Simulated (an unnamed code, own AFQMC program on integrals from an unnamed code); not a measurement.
# Si₂N (quartet): quantum Monte Carlo beside coupled cluster at angle Si1–N2–Si3 = 138.5°, cc-pVDZ, part 2 of 2

unnamed code, Gaussian basis, and an in-house AFQMC program on its integrals; all values are calculated; cc-pVDZ, frozen cores. The steps go on from the part before.

## Step 9: CCSDT(Q) on UHF

in.yaml reads:

```yaml
crystal:
  periodic: [false, false, false]
  atoms:
    - {symbol: Si, position_ang: [0.126521, 0.000000, 1.529439]}
    - {symbol: N, position_ang: [-0.461992, 0.000000, -0.023914]}
    - {symbol: Si, position_ang: [0.103882, 0.000000, -1.517512]}
basis:
  gaussian: {orbitals: cc-pVDZ}
magnetization: {spin_polarized: true, initial_magnetization: 3}
correlation: {method: ccsdt_q, electrons: outside_noble_gas}
```

Launch:

```console
$ dft run in.yaml --threads 1 --pin off --events-out ev --progress --plain --max-ram 1382MiB
```

What it wrote:

```text
Functional definition: HF
  name "HF"
  cite "Fock, Z. Phys. 61, 126 (1930) doi:10.1007/BF01340294"
  parent pbe
  exchange = exact_x
  correlation = 0
950 factors; integrals over basis functions are off by at most 1.3e-7 eV
mean field evaluation 1: about -17197.1490 eV, gradient 2.4e1 eV
mean field evaluation 2: about -17197.1565 eV, gradient 2.4e1 eV
mean field evaluation 4: about -17200.9179 eV, gradient 3.7e0 eV
mean field evaluation 8: about -17202.3186 eV, gradient 1.3e0 eV
mean field evaluation 16: about -17202.4099 eV, gradient 2.3e-6 eV
mean field evaluation 32: about -17201.2214 eV, gradient 2.4e-3 eV
mean field evaluation 64: about -17201.3535 eV, gradient 3.2e-1 eV
mean field evaluation 96: about -17201.2762 eV, gradient 3.8e-1 eV
mean field evaluation 128: about -17201.2575 eV, gradient 4.0e-1 eV
mean field evaluation 160: about -17201.2759 eV, gradient 1.1e0 eV
mean field evaluation 192: about -17201.1977 eV, gradient 6.0e0 eV
mean field evaluation 224: about -17201.2199 eV, gradient 3.6e-1 eV
mean field evaluation 256: about -17202.0048 eV, gradient 2.9e0 eV
mean field evaluation 288: about -17199.6966 eV, gradient 1.4e1 eV
mean field evaluation 320: about -17200.9694 eV, gradient 1.6e0 eV
mean field evaluation 352: about -17201.2446 eV, gradient 1.2e-1 eV
mean field evaluation 384: about -17201.7857 eV, gradient 1.6e0 eV
mean field evaluation 416: about -17201.1593 eV, gradient 7.9e-2 eV
mean field evaluation 448: about -17200.9626 eV, gradient 2.0e0 eV
mean field evaluation 480: about -17200.8962 eV, gradient 4.5e-1 eV
mean field evaluation 512: about -17201.1225 eV, gradient 7.8e-1 eV
mean field evaluation 544: about -17201.0600 eV, gradient 3.3e-1 eV
mean field evaluation 576: about -17201.1241 eV, gradient 1.2e0 eV
mean field evaluation 608: about -17201.0879 eV, gradient 5.2e-1 eV
mean field evaluation 640: about -17200.3328 eV, gradient 2.6e0 eV
mean field evaluation 672: about -17200.6447 eV, gradient 3.5e-1 eV
mean field evaluation 704: about -17200.6606 eV, gradient 9.3e-2 eV
mean field evaluation 736: about -17200.6713 eV, gradient 1.8e-1 eV
mean field evaluation 768: about -17200.7530 eV, gradient 4.1e-1 eV
mean field evaluation 800: about -17200.7757 eV, gradient 1.8e-1 eV
mean field evaluation 832: about -17199.7936 eV, gradient 4.7e-4 eV
mean field evaluation 864: about -17201.0423 eV, gradient 9.5e-2 eV
mean field evaluation 896: about -17201.3465 eV, gradient 1.4e-2 eV
mean field evaluation 928: about -17200.8374 eV, gradient 4.2e-2 eV
mean field -17202.40985565 eV, -632.1769019830 hartree, gradient 3.3e-6 eV, S^2 3.839349; 26 other end points of the search recorded, 0 dependent functions left out
determinant -17202.40985565 eV, -632.1769019830 hartree, with singles and doubles -17210.56948619 eV, -632.4767628744 hartree
determinant -17202.15123550 eV, -632.1673978678 hartree, with singles and doubles -17210.34492837 eV, -632.4685105269 hartree
determinant -17201.47381169 eV, -632.1425030017 hartree, with singles and doubles -17209.11838350 eV, -632.4234358341 hartree
determinant -17201.34651033 eV, -632.1378247632 hartree, with singles and doubles -17208.85025963 eV, -632.4135824638 hartree
determinant -17201.28735653 eV, -632.1356509011 hartree, with singles and doubles -17209.07462789 eV, -632.4218278453 hartree
determinant -17201.24518993 eV, -632.1341013073 hartree, with singles and doubles -17208.89723051 eV, -632.4153086119 hartree
determinant -17201.22126368 eV, -632.1332220337 hartree, with singles and doubles -17208.85738073 eV, -632.4138441594 hartree
determinant -17201.15968809 eV, -632.1309591726 hartree, with singles and doubles -17209.77642460 eV, -632.4476183986 hartree
determinant -17201.04256563 eV, -632.1266550014 hartree, with singles and doubles -17209.73895482 eV, -632.4462414094 hartree
determinant -17200.99749190 eV, -632.1249985724 hartree, with singles and doubles -17209.79180834 eV, -632.4481837408 hartree
determinant -17200.84546038 eV, -632.1194115171 hartree, with singles and doubles -17208.41003864 eV, -632.3974046408 hartree
determinant -17200.78609742 eV, -632.1172299685 hartree, with singles and doubles -17208.79128706 eV, -632.4114152618 hartree
determinant -17199.79361577 eV, -632.0807569408 hartree, with singles and doubles -17208.27015324 eV, -632.3922639470 hartree
determinant -17202.40985565 eV, -632.1769019830 hartree, with singles and doubles -17210.57701380 eV, -632.4770395090 hartree
determinant -17202.15123550 eV, -632.1673978678 hartree, with singles and doubles -17210.36037841 eV, -632.4690783054 hartree
11 core orbitals not correlated: weight in the atoms' cores, before any rotation towards them, 1.000 or more for the frozen orbitals, at most 0.000 for the correlated occupied ones
reference -17202.40985565 eV, -632.1769019830 hartree; 8, 5 occupied and 31, 34 virtual orbitals, 950 factors
second order -7.55259549 eV of doubles, -0.00000000 eV of singles
cycle   1  -7.59614213 eV  change   -4.4e-2 eV  update   1.4e-1
cycle   2  -8.11785835 eV  change   -5.2e-1 eV  update   8.0e-2
cycle   3  -8.55417580 eV  change   -4.4e-1 eV  update   4.8e-2
cycle   4  -8.58316478 eV  change   -2.9e-2 eV  update   2.5e-2
cycle   5  -8.58580962 eV  change   -2.6e-3 eV  update   1.8e-2
cycle   6  -8.60616407 eV  change   -2.0e-2 eV  update   1.1e-2
cycle   7  -8.62343125 eV  change   -1.7e-2 eV  update   9.6e-3
cycle   8  -8.62653708 eV  change   -3.1e-3 eV  update   7.9e-3
cycle   9  -8.63541360 eV  change   -8.9e-3 eV  update   6.4e-3
cycle  10  -8.64518810 eV  change   -9.8e-3 eV  update   4.9e-3
cycle  11  -8.64921143 eV  change   -4.0e-3 eV  update   4.0e-3
cycle  12  -8.65154875 eV  change   -2.3e-3 eV  update   3.3e-3
cycle  13  -8.65658490 eV  change   -5.0e-3 eV  update   2.7e-3
cycle  14  -8.65704387 eV  change   -4.6e-4 eV  update   1.8e-3
cycle  15  -8.65967347 eV  change   -2.6e-3 eV  update   1.1e-3
cycle  16  -8.66035674 eV  change   -6.8e-4 eV  update   7.7e-4
cycle  17  -8.66052597 eV  change   -1.7e-4 eV  update   5.5e-4
cycle  18  -8.66090369 eV  change   -3.8e-4 eV  update   4.0e-4
cycle  19  -8.66089855 eV  change    5.1e-6 eV  update   2.6e-4
cycle  20  -8.66085294 eV  change    4.6e-5 eV  update   1.9e-4
cycle  21  -8.66075962 eV  change    9.3e-5 eV  update   1.5e-4
cycle  22  -8.66086243 eV  change   -1.0e-4 eV  update   1.1e-4
cycle  23  -8.66081232 eV  change    5.0e-5 eV  update   8.9e-5
cycle  24  -8.66085252 eV  change   -4.0e-5 eV  update   7.0e-5
cycle  25  -8.66088688 eV  change   -3.4e-5 eV  update   5.8e-5
cycle  26  -8.66090498 eV  change   -1.8e-5 eV  update   4.8e-5
cycle  27  -8.66097141 eV  change   -6.6e-5 eV  update   3.9e-5
cycle  28  -8.66104358 eV  change   -7.2e-5 eV  update   3.0e-5
cycle  29  -8.66106515 eV  change   -2.2e-5 eV  update   2.2e-5
cycle  30  -8.66109234 eV  change   -2.7e-5 eV  update   1.5e-5
cycle  31  -8.66110696 eV  change   -1.5e-5 eV  update   1.0e-5
cycle  32  -8.66110816 eV  change   -1.2e-6 eV  update   6.1e-6
cycle  33  -8.66111683 eV  change   -8.7e-6 eV  update   4.2e-6
cycle  34  -8.66112131 eV  change   -4.5e-6 eV  update   3.3e-6
cycle  35  -8.66112310 eV  change   -1.8e-6 eV  update   2.7e-6
cycle  36  -8.66112631 eV  change   -3.2e-6 eV  update   2.0e-6
cycle  37  -8.66112666 eV  change   -3.5e-7 eV  update   1.4e-6
cycle  38  -8.66112591 eV  change    7.4e-7 eV  update   8.5e-7
cycle  39  -8.66112691 eV  change   -1.0e-6 eV  update   5.7e-7
cycle  40  -8.66112704 eV  change   -1.3e-7 eV  update   4.1e-7
cycle  41  -8.66112730 eV  change   -2.6e-7 eV  update   3.1e-7
cycle  42  -8.66112772 eV  change   -4.3e-7 eV  update   2.5e-7
perturbative correction -0.07630903 eV, -0.0028043052 hartree
Total energy: -17211.14729241 eV, -632.4979968613 hartree
```

Run time: 73 s. Hardware: 1 thread of Intel Xeon Platinum 8488C (Sapphire Rapids), shared host; peak memory 0.5 GiB.

From the report: ⟨S²⟩ of the determinant 3.839 (pure quartet: 3.75); correlation -8.7374 eV; T1 0.061; largest double amplitude 0.15.

## Step 10: Phaseless AFQMC, single-determinant trial on UHF

It reads the integrals that the CCSD(T) run on this determinant wrote.

Launch:

```console
$ afqmc ham --method phaseless --trial hf --walkers 120 --populations 1 --least-time 40 --time-step 0.005 --steps-per-block 20 --equilibration-blocks 112 --max-blocks 600 --target-error 0.00129 --factor-cut 1e-05 --start spin_pure --seed 6141 --taylor-order 6
```

What it wrote:

```text
orbitals 39  electrons 8 5  factors 297 of 506
reference energy -632.17689648 Eh
CCSD correlation -0.30013791 Eh in 19 cycles, weight of the determinant in the CISD state 0.8085
energy of the start -632.179113 Eh
 block  time / (1/Eh)  mean weight  energy / Eh
     1     0.100  1.0016  -632.244889
     2     0.200  1.0007  -632.296216
     3     0.300  1.0025  -632.342027
     4     0.400  1.0028  -632.368936
     5     0.500  1.0019  -632.392740
     6     0.600  1.0025  -632.407782
     7     0.700  1.0022  -632.400679
     8     0.800  1.0003  -632.423460
     9     0.900  0.9991  -632.430742
    10     1.000  1.0016  -632.428316
    18     1.800  1.0007  -632.453262
    35     3.500  1.0008  -632.520759
    52     5.200  1.0014  -632.480049
    69     6.900  1.0008  -632.502849
    86     8.600  1.0001  -632.449971
   103    10.300  1.0028  -632.459868
   120    12.000  1.0005  -632.496048
   137    13.700  0.9997  -632.460170
   154    15.400  1.0014  -632.534223
   171    17.100  1.0012  -632.480664
   188    18.800  1.0004  -632.486131
   205    20.500  1.0004  -632.492344
   222    22.200  0.9990  -632.488874
   239    23.900  0.9981  -632.519085
   256    25.600  1.0001  -632.507106
   273    27.300  1.0016  -632.501942
   290    29.000  1.0017  -632.535050
   307    30.700  0.9993  -632.564700
   324    32.400  1.0003  -632.442386
   341    34.100  0.9993  -632.466938
   358    35.800  0.9983  -632.505719
   375    37.500  0.9988  -632.504930
   392    39.200  1.0019  -632.488022
   409    40.900  1.0008  -632.527237
   426    42.600  1.0008  -632.472897
   443    44.300  0.9992  -632.538435
   460    46.000  1.0018  -632.463214
   477    47.700  1.0018  -632.474752
   494    49.400  1.0012  -632.485819
   511    51.100  1.0001  -632.495696
   528    52.800  1.0004  -632.493764
   545    54.500  1.0003  -632.498261
   562    56.200  0.9994  -632.465202
   579    57.900  0.9982  -632.473785
   596    59.600  1.0027  -632.516938
   613    61.300  1.0007  -632.500242
   630    63.000  1.0023  -632.498145
   647    64.700  0.9999  -632.478886
   664    66.400  0.9995  -632.482810
   681    68.100  1.0012  -632.487617
   698    69.800  0.9986  -632.511585
blocks merged  error / Eh  count
     1  0.001238  600
     2  0.001645  300
     4  0.002150  150
     8  0.002617  75
    16  0.003101  37
    32  0.003084  18
    64  0.004072  9
energy -632.498042 +/- 0.003101 Eh
```

Hardware: 1 thread of Intel Xeon Platinum 8488C (Sapphire Rapids), shared host.

Energy -17211.1485 ± 0.0844 eV. Caveats: constraint bias not in the error; error above the target.

## Step 11: Free-projection AFQMC, CISD trial on UHF

It reads the integrals that the CCSD(T) run on this determinant wrote.

Launch:

```console
$ afqmc ham --method free --trial cisd --walkers 60 --time-step 0.03 --max-blocks 80 --target-error 0.00043 --factor-cut 1e-05 --seed 589 --times 0,0.21,0.42,0.81,1.2,1.8,2.4,3 --taylor-order 8
```

What it wrote:

```text
orbitals 39  electrons 8 5  factors 297 of 506
reference energy -632.17689648 Eh
CCSD correlation -0.30013791 Eh in 19 cycles, weight of the determinant in the CISD state 0.8085
repeat  energy at the last time / Eh  error
    10  -632.491488  0.003772
    20  -632.494956  0.002549
    30  -632.492922  0.002453
    40  -632.492559  0.001862
    50  -632.493934  0.001690
    60  -632.494506  0.001516
    70  -632.494193  0.001337
    80  -632.494038  0.001245
time / (1/Eh)  energy / Eh  error  mean overlap
  0.00  -632.475991  0.000422  1.2334
  0.21  -632.483882  0.000439  1.2219
  0.42  -632.486698  0.000583  1.2321
  0.81  -632.491024  0.000577  1.2385
  1.20  -632.493599  0.000755  1.2342
  1.80  -632.493592  0.000950  1.2523
  2.40  -632.494839  0.001045  1.2611
  3.00  -632.494038  0.001245  1.2599
energy -632.494038 +/- 0.001245 Eh
```

Hardware: 1 thread of Intel Xeon Platinum 8488C (Sapphire Rapids), shared host.

Energy -17211.0396 ± 0.0339 eV. Caveats: remainder of the start not in the error; error above the target.

## Step 12: All levels side by side

On the UHF determinant, counted from CCSDT(Q) (a yardstick, not exact):

```
                                                             level  energy (eV)  from CCSDT(Q) (meV)  statistical error (meV)
                                                                HF  -17202.4097              +8737.6                                  
                                                               MP2  -17209.9623              +1185.0                                  
                                                              CCSD  -17210.5769               +570.4                                  
                                                           CCSD(T)  -17210.9981               +149.2                                  
                                                          CCSDT(Q)  -17211.1473                  0.0                                  
Phaseless AFQMC, single-determinant trial, step 0.005, 120 walkers  -17211.1485                 -1.2                     84.4
          Free-projection AFQMC, CISD trial, step 0.03, 60 walkers  -17211.0396               +107.7                     33.9
```

The functionals' totals stand on their own zeros and serve differences with other points: PBE -17230.586 eV; r2SCAN -17238.000 eV; PBE0 -17231.691 eV; B3LYP -17240.876 eV; wB97M-V -17238.451 eV; B2PLYP -17231.874 eV.

## Step 13: What came out

The summary covers parts 1 to 2.

| quantity | value |
| --- | --- |
| CCSD(T) on UHF from CCSDT(Q) | +149.2 meV |
| Phaseless AFQMC, single-determinant trial on UHF from CCSDT(Q) | -1.2 ± 84.4 meV |
| Free-projection AFQMC, CISD trial on UHF from CCSDT(Q) | +107.7 ± 33.9 meV |

Free projection has no constraint; at the last time it gives +107.7 ± 33.9 meV, and from a start that isn't spin pure other spins can mix in. Error bars are statistical and leave out the constraint, the time step and what remains of the start.
